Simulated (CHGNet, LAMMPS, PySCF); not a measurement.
Ladder of methods for the equilibrium lattice constant a of cubic BN

Reference value: 3.593 Å (measured, corrected for zero-point motion; as tabulated in Goldzak et al. (2022), arXiv:2208.04865).

| level (code) | value (Å) | error (%) |
|---|---|---|
| Tersoff BNC.tersoff (LAMMPS) | 3.494 | -2.76 |
| CHGNet 0.3.0 | 3.623 | +0.83 |
| PBE (PySCF) | 3.627 ± 0.02 | +0.95 |
| PBE0 (PySCF) | 3.601 ± 0.02 | +0.22 |
| Hartree–Fock (PySCF) | 3.596 ± 0.02 | +0.08 |

Leaving aside Tersoff BNC.tersoff (doubt noted below): As printed, Hartree–Fock (+0.08 %) and PBE0 (+0.22 %) lie nearest, but their bars of 0.02 Å are wider than the gap between them, so neither can be called the better. PBE (+0.95 %) and CHGNet 0.3.0 (+0.83 %) lie further off as printed, and the bar on PBE leaves the order of these two open. Within 2 %: CHGNet 0.3.0, PBE, PBE0, Hartree–Fock.

A ± on a computed value is a rough bar: the spread of its extrapolation, a floor set from checks against published values, or a statistical error. Tersoff BNC.tersoff: the potential was made for layered nanostructures of B, N and C, so cubic BN with its fourfold bonding lies outside its domain.

Empirical potentials (Tersoff BNC.tersoff) are fitted to chosen data: where that held the value shown, agreement is built in, and what lay outside the fit can be far off. Machine-learned potentials (CHGNet 0.3.0) are trained on DFT data: a solid inside that data is no test of them.

Differences are worked out from the printed values.
